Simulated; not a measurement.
In PBEsol (plane waves, PAW), RuO$_{2}$ in the rutile structure (P4_2/mnm) relaxes to a = 4.465 Å, c = 3.093 Å. Ru has 6 nearest neighbours from 1.93 Å (octahedral); O has 3 nearest neighbours from 1.93 Å (trigonal planar). Against the elements it lies at -1.07 eV/atom, with no fitted shifts.

Electronic character: metallic (no gap). Gap from PBEsol with spin–orbit coupling: none (metallic).

An equation-of-state fit gives a bulk modulus of 277 GPa. The relaxed-ion elastic constants in GPa are C11 = 313, C12 = 267, C13 = 220, C33 = 570, C44 = 115, C66 = 235. The elastic constants imply a Debye temperature near 568 K. The highest mode at Γ lies at 21.29 THz.

Measured, for comparison: B₀ (GPa) 270 [room temperature; as given in YANLING LI, ZHI ZENG, International Journal of Modern Physics C (2008), arXiv:0807.3251] against 277; ΔH_f (eV/atom) -1.05 [room temperature; 298 K; as given in arXiv:1811.08952] against -1.07. The calculation is for a static lattice.

The PBEsol relaxation kept the symmetry of its start; of distortions, only those at the zone centre were tested. No spin polarisation was allowed. As this level gives no gap, shear constants depend on the k-mesh and smearing (Fermi–Dirac, 0.1 eV here). As this level gives no gap, phonon frequencies hold no LO–TO term and depend on the k-mesh and smearing (Fermi–Dirac, 0.1 eV here). On the denser mesh and wider smearing of the elastic run this cell carries a stress of 0.3 GPa. The references are the lowest solids computed at this level, not always the standard phases (solids in place of the gases). Spin–orbit coupling is left out wherever it is not named.

Potentials: the later of the program's two PAW sets.
